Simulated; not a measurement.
Wurtzite BeO was calculated with PBE (plane waves, PAW).

Settings: plane-wave cutoff 520 eV, 18×18×8 k mesh (along the axes of the cell as run), Fermi–Dirac smearing 0.01 eV, scalar-relativistic PAW data made under PBE.

Shape and atoms are relaxed at each volume.

The direct gap at Γ against volume; x = 100 ln(V/7.012 Å³). One gap is withheld.

```json
[
 {"V (Å³/atom)": "6.732", "x": "-4.08", "gap (eV)": "7.879"},
 {"V (Å³/atom)": "6.872", "x": "-2.02", "gap (eV)": "7.662"},
 {"V (Å³/atom)": "7.012", "x": "0.00", "gap (eV)": "7.454"},
 {"V (Å³/atom)": "7.153", "x": "1.99", "gap (eV)": "7.253"},
 {"V (Å³/atom)": "7.293", "x": "3.93", "gap (eV)": "?"}
]
```

Question: Fit a straight line to the rows shown, give the volume deformation potential and predict the withheld gap.

Answer: Means of the 4 rows: x̄ = -1.027, ȳ = 7.5620 eV. Σ(x − x̄)(y − ȳ) = -2.1103 and Σ(x − x̄)² = 20.464, so the slope is -0.1031 eV per unit of x, and dE_g/d ln V = -10.3 eV. At x = 3.93: 7.5620 + (-0.1031) × (3.93 − (-1.027)) = 7.051 eV. The run gives 7.056 eV, 0.005 eV above the line.

Measured, for comparison: band gap 11.29 eV (zero-point renormalisation of 699 meV (computed, non-adiabatic AHC, without the lattice-expansion part) added back here; inputs from Miglio et al. (2020), arXiv:2011.12765). Computed (rounded) less measured: band gap -3.84 eV.

Note: the bulk modulus comes from volumes at which shape and atoms were relaxed.
